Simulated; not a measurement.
In plane-wave PAW PBE, V in the bcc (W type) structure (Im-3m) relaxes to a = 2.996 Å.

Electronic character: metallic (no gap). The magnetic state found is non-magnetic (starting moments vanished).

The bulk modulus is 182 GPa. The relaxed-ion elastic constants in GPa are C11 = 267, C12 = 140, C44 = 23.1. The elastic constants imply a Debye temperature near 335 K.

Measured, for comparison: a (Å) 3.021 [static lattice; 0 K; as given in Daniel Mejia-Rodriguez, S. B. Trickey, Physical review. B. (2018), arXiv:1807.09216] against 2.996; B₀ (GPa) 161 [static lattice; 0 K; as given in H. Levämäki, M. P. J. Punkkinen, K. Kokko et al., Physical Review B (2014), arXiv:1402.3671] against 182; C11 (GPa) 232 [0 K or low temperature; 0 K; as given in Rui Wang, Xiaoxiao Ma, Linfeng Zhang et al., Physical Review Materials (2022), arXiv:2209.12322] against 267. The calculation is for a static lattice.

Symmetry was held in the PBE relaxation. The workflow began spin-polarised and lost its moments. As this level gives no gap, shear constants depend on the k-mesh and smearing (Fermi–Dirac, 0.1 eV here). On the denser mesh and wider smearing of the elastic run this cell carries a stress of 0.4 GPa.

Potentials: the later of the program's two PAW sets.
